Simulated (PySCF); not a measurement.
**CH (SMILES [CH]) at UM06-2X/def2-TZVPPD**

Aim: the vertical doublet–quartet gap of CH at UM06-2X/def2-TZVPPD, from 2 runs. Input form: a Python script.

The calculation is run with PySCF 2.14.0.

8 further runs of the same task are left out: 8 set aside as unsound or not needed.

**What is known from experiment.**

**Q: What was measured, and how?**

A: Both sources treat gas-phase CH. One fits rovibronic lines from laboratory and stellar spectra together [1]. The other records the C²Σ⁺–X²Π bands by pulsed cavity ring-down spectroscopy in a supersonic acetylene/argon slit-jet plasma, and fits them jointly with earlier lines [2]. Uncertainties on the fitted constants are one standard deviation. Values are for ¹²CH unless ¹³CH is named.

**Q: How long is the bond?**

A: In the X²Π ground state the equilibrium length is 1.1198 Å [1]. It is 1.1037 Å in A²Δ and 1.1637 Å in B²Σ⁻ [1]; the last appears to rest on two fitted levels, v = 0 and 1.

For C²Σ⁺ the sources disagree: 1.12777 Å [1] against 1.115798 ± 0.000017 Å [2]. The second is consistent with the equilibrium rotational constant of 14.5634 ± 0.0004 cm⁻¹ [2]. The first is the length that follows from the v = 0 constant, so it appears to be an r₀ value listed as r_e, and the shorter length is the one to compare with a computed minimum.

**Q: What are the rotational constants of the individual levels?**

A: For v = 0 they are 14.19225 ± 0.00006 cm⁻¹ in X²Π, 14.57906 ± 0.00006 cm⁻¹ in A²Δ and 12.6403 ± 0.0002 cm⁻¹ in B²Σ⁻ [1]. Ground-state ¹³CH has 14.1084 ± 0.0001 cm⁻¹ [1].

For C²Σ⁺, v = 0, the two fits give 14.25572 ± 0.00009 cm⁻¹ [1] and 14.25556 ± 0.00004 cm⁻¹ [2], the latter from a larger set of lines. The constant falls to 13.5144 ± 0.0003 cm⁻¹ in v = 1 and 12.6058 ± 0.0004 cm⁻¹ in v = 2 [2].

**Q: What are the vibrational frequencies?**

A: The ground-state fundamental lies at 2732.979 ± 0.001 cm⁻¹, and at 2725.167 ± 0.002 cm⁻¹ in ¹³CH [1]. The harmonic frequency of the ground state is 2860.92 cm⁻¹ [1]. Anharmonicity thus lowers the fundamental by 128 cm⁻¹, and a harmonic calculation is to be set against the higher figure.

The harmonic frequency is 2923.38 cm⁻¹ in A²Δ [1]. In C²Σ⁺ it is 2853.17 cm⁻¹ [1] or 2853.42 ± 0.03 cm⁻¹ [2].

**Q: What are the electronic and dissociation energies?**

A: Measured between potential minima, A²Δ lies 23148.74 cm⁻¹ above the ground state [1]. C²Σ⁺ lies 31809.64 cm⁻¹ [1] or 31809.54 ± 0.01 cm⁻¹ [2] above it. The C–X origin between the v = 0 levels is at 31791.6484 ± 0.0006 cm⁻¹ [2].

The spin-orbit constant for v = 0 is 28.143 ± 0.008 cm⁻¹ in ground-state ¹³CH and −1.102 ± 0.001 cm⁻¹ in A²Δ of ¹²CH [1].

The ground-state well depth D_e is 29374 ± 10 cm⁻¹, quoted from earlier work [1]. The dissociation energy from the lowest level, D₀, is given as 27960 ± 10 cm⁻¹ [1]. The two differ by the zero-point energy and do not appear to be independent determinations.

Sources

[1] "CH in stellar atmospheres: an extensive linelist" (2014, arXiv:1410.4005)
[2] "Cavity Ring-down UV spectroscopy of the C$^2\Sigma^+$-X$^2\Pi$ electronic transition of CH" (2019, arXiv:1905.00251)

This is context; the session makes no direct comparison.

**1. The molecule**

The species is CH (2 atoms), meant as a doublet with charge 0. SMILES: `[CH]`. Geometry: relaxed at PBE0-D4/def2-TZVP.

Bond lengths: C1–H2 1.122 Å.

**2. A single-point energy at UM06-2X/def2-TZVPPD**

File calc.py:

```python
from pyscf import gto, dft

mol = gto.M(
    atom=[
    ('C', (0.000000, 0.000000, -0.004060)),
    ('H', (-0.000000, -0.000000, 1.118400)),
],
    spin=1,
    basis='def2-tzvppd',
    verbose=4,
    max_memory=1860,
    charge=0,
)

mf = dft.UKS(mol)
mf.xc = 'm06-2x'
mf.grids.level = 5
mf.conv_tol = 1e-10
mf.kernel()
if not mf.converged:
    mf = mf.newton().run(mf.mo_coeff, mf.mo_occ)

e_final = mf.e_tot
print('E(%s) = %.9f' % ('M06-2X', e_final))
```

Run with:

```bash
OMP_NUM_THREADS=1 python calc.py
```

Log:

```text
PySCF version 2.14.0

[INPUT] num. atoms = 2
[INPUT] num. electrons = 7
[INPUT] charge = 0
[INPUT] spin (= nelec alpha-beta = 2S) = 1
[INPUT] symmetry False subgroup None
[INPUT] Mole.unit = angstrom
[INPUT] Symbol           X                Y                Z      unit          X                Y                Z       unit  Magmom
[INPUT]  1 C      0.000000000000   0.000000000000  -0.004060000000 AA    0.000000000000   0.000000000000  -0.007672288066 Bohr   0.0
[INPUT]  2 H      0.000000000000   0.000000000000   1.118400000000 AA    0.000000000000   0.000000000000   2.113469697714 Bohr   0.0

nuclear repulsion = 2.82866495511644
number of shells = 20
number of NR pGTOs = 71
number of NR cGTOs = 54
basis = def2-tzvppd
ecp = {}

******** <class 'pyscf.dft.uks.UKS'> ********
method = UKS
initial guess = minao
damping factor = 0
level_shift factor = 0
DIIS = <class 'pyscf.scf.diis.CDIIS'>
diis_start_cycle = 1
diis_space = 8
diis_damp = 0
SCF conv_tol = 1e-10
SCF conv_tol_grad = None
SCF max_cycles = 50
direct_scf = True
direct_scf_tol = 1e-13
number electrons alpha = 4  beta = 3
XC library pyscf.dft.libxc version 7.0.0
    S. Lehtola, C. Steigemann, M. J.T. Oliveira, and M. A.L. Marques.,  SoftwareX 7, 1–5 (2018)
XC functionals = m06-2x
    Y. Zhao and D. G. Truhlar.,  Theor. Chem. Acc. 120, 215 (2008)
    Y. Zhao and D. G. Truhlar.,  Theor. Chem. Acc. 120, 215 (2008)
radial grids:
    Treutler-Ahlrichs [JCP 102, 346 (1995); DOI:10.1063/1.469408] (M4) radial grids

becke partition: Becke, JCP 88, 2547 (1988); DOI:10.1063/1.454033
pruning grids: <function nwchem_prune>
grids dens level: 5
symmetrized grids: False
atomic radii adjust function: <function treutler_atomic_radii_adjust>
small_rho_cutoff = 0
Set gradient conv threshold to 1e-05
tot grids = 66520
init E= -38.2799119624895

[... the frontier-level lines of each cycle are left out ...]



cycle= 1 E= -38.4589683887388  delta_E= -0.179  |g|= 0.139  |ddm|= 0.621
cycle= 2 E= -38.4706329649483  delta_E= -0.0117  |g|= 0.0694  |ddm|= 0.247
cycle= 3 E= -38.4731213260544  delta_E= -0.00249  |g|= 0.0108  |ddm|= 0.0648
cycle= 4 E= -38.4732545512056  delta_E= -0.000133  |g|= 0.00356  |ddm|= 0.0316
cycle= 5 E= -38.4732672760719  delta_E= -1.27e-05  |g|= 0.000531  |ddm|= 0.00805
cycle= 6 E= -38.4732676059351  delta_E= -3.3e-07  |g|= 8.3e-05  |ddm|= 0.00168
cycle= 7 E= -38.4732676132991  delta_E= -7.36e-09  |g|= 1.65e-05  |ddm|= 0.000369
cycle= 8 E= -38.4732676136773  delta_E= -3.78e-10  |g|= 5.29e-06  |ddm|= 2.46e-05
cycle= 9 E= -38.4732676137947  delta_E= -1.17e-10  |g|= 2.73e-06  |ddm|= 1.83e-05
cycle= 10 E= -38.473267613867  delta_E= -7.23e-11  |g|= 2.63e-06  |ddm|= 1.02e-05
Extra cycle  E= -38.4732676139195  delta_E= -5.25e-11  |g|= 2.63e-06  |ddm|= 7.31e-06
converged SCF energy = -38.4732676139195  <S^2> = 0.75275338  2S+1 = 2.0027515
E(M06-2X) = -38.473267614
```

It took 7.8 s on 1 thread of Arm Neoverse V1, shared host; peak memory 0.3 GiB.

**3. The quartet**

File input.py:

```python
from pyscf import gto, dft

mol = gto.Mole()
mol.atom = 'C 0.000000 0.000000 -0.004060; H -0.000000 -0.000000 1.118400'
mol.verbose = 4
mol.charge = 0
mol.max_memory = 1860
mol.spin = 3
mol.basis = 'def2-tzvppd'
mol.build()

ks = dft.UKS(mol, xc='m06-2x')
ks.grids.level = 5
ks.conv_tol = 1e-10
ks.kernel()
if not ks.converged:
    ks = ks.newton().run(ks.mo_coeff, ks.mo_occ)

e_tot = ks.e_tot
print('E(%s) = %.9f' % ('M06-2X', e_tot))
```

Run with:

```bash
OMP_NUM_THREADS=1 python input.py
```

Log:

```text
PySCF version 2.14.0

[INPUT] num. atoms = 2
[INPUT] num. electrons = 7
[INPUT] charge = 0
[INPUT] spin (= nelec alpha-beta = 2S) = 3
[INPUT] symmetry False subgroup None
[INPUT] Mole.unit = angstrom
[INPUT] Symbol           X                Y                Z      unit          X                Y                Z       unit  Magmom
[INPUT]  1 C      0.000000000000   0.000000000000  -0.004060000000 AA    0.000000000000   0.000000000000  -0.007672288066 Bohr   0.0
[INPUT]  2 H      0.000000000000   0.000000000000   1.118400000000 AA    0.000000000000   0.000000000000   2.113469697714 Bohr   0.0

nuclear repulsion = 2.82866495511644
number of shells = 20
number of NR pGTOs = 71
number of NR cGTOs = 54
basis = def2-tzvppd
ecp = {}

******** <class 'pyscf.dft.uks.UKS'> ********
method = UKS
initial guess = minao
damping factor = 0
level_shift factor = 0
DIIS = <class 'pyscf.scf.diis.CDIIS'>
diis_start_cycle = 1
diis_space = 8
diis_damp = 0
SCF conv_tol = 1e-10
SCF conv_tol_grad = None
SCF max_cycles = 50
direct_scf = True
direct_scf_tol = 1e-13
number electrons alpha = 5  beta = 2
XC library pyscf.dft.libxc version 7.0.0
    S. Lehtola, C. Steigemann, M. J.T. Oliveira, and M. A.L. Marques.,  SoftwareX 7, 1–5 (2018)
XC functionals = m06-2x
    Y. Zhao and D. G. Truhlar.,  Theor. Chem. Acc. 120, 215 (2008)
    Y. Zhao and D. G. Truhlar.,  Theor. Chem. Acc. 120, 215 (2008)
radial grids:
    Treutler-Ahlrichs [JCP 102, 346 (1995); DOI:10.1063/1.469408] (M4) radial grids

becke partition: Becke, JCP 88, 2547 (1988); DOI:10.1063/1.454033
pruning grids: <function nwchem_prune>
grids dens level: 5
symmetrized grids: False
atomic radii adjust function: <function treutler_atomic_radii_adjust>
small_rho_cutoff = 0
Set gradient conv threshold to 1e-05
tot grids = 66520
init E= -38.2799119624895
[... the frontier-level lines of each cycle are left out ...]


cycle= 1 E= -38.4149301750292  delta_E= -0.135  |g|= 0.152  |ddm|= 0.692
cycle= 2 E= -38.4397635086859  delta_E= -0.0248  |g|= 0.0811  |ddm|= 0.359
cycle= 3 E= -38.4439793741351  delta_E= -0.00422  |g|= 0.0247  |ddm|= 0.0852
cycle= 4 E= -38.4451031844209  delta_E= -0.00112  |g|= 0.00946  |ddm|= 0.0443
cycle= 5 E= -38.4452327257559  delta_E= -0.00013  |g|= 0.00336  |ddm|= 0.0298
cycle= 6 E= -38.4452454099664  delta_E= -1.27e-05  |g|= 0.00094  |ddm|= 0.0193
cycle= 7 E= -38.4452458169106  delta_E= -4.07e-07  |g|= 0.000293  |ddm|= 0.00247
cycle= 8 E= -38.4452459030773  delta_E= -8.62e-08  |g|= 5.81e-05  |ddm|= 0.000963
cycle= 9 E= -38.4452459051294  delta_E= -2.05e-09  |g|= 1.82e-05  |ddm|= 0.000112
cycle= 10 E= -38.4452459053134  delta_E= -1.84e-10  |g|= 2.92e-06  |ddm|= 6.9e-05
cycle= 11 E= -38.44524590532  delta_E= -6.64e-12  |g|= 5.25e-07  |ddm|= 7.64e-06
Extra cycle  E= -38.4452459053202  delta_E= -2.42e-13  |g|= 2.09e-07  |ddm|= 2.46e-06
converged SCF energy = -38.4452459053202  <S^2> = 3.7522979  2S+1 = 4.0011488
E(M06-2X) = -38.445245905
```

It took 8.4 s on 1 thread of Arm Neoverse V1, shared host; peak memory 0.3 GiB.

**4. Results**

At UM06-2X/def2-TZVPPD:

| quantity | value |
| --- | --- |
| doublet: total energy | -38.47327 Eh |
| doublet: dipole moment | 1.48 D |
| doublet: HOMO energy (highest over α and β) | -8.52 eV |
| doublet: LUMO energy (lowest over α and β) | -2.53 eV |
| doublet: ⟨S²⟩ | 0.753 |
| quartet: total energy | -38.44525 Eh |
| quartet: dipole moment | 0.71 D |
| quartet: HOMO energy (highest over α and β) | -8.73 eV |
| quartet: LUMO energy (lowest over α and β) | -4.37 eV |
| quartet: ⟨S²⟩ | 3.752 |
| vertical energy of the quartet above the doublet | 0.763 eV |

**Reading.** At this shape the quartet lies 0.76 eV (73.6 kJ/mol) above the doublet.
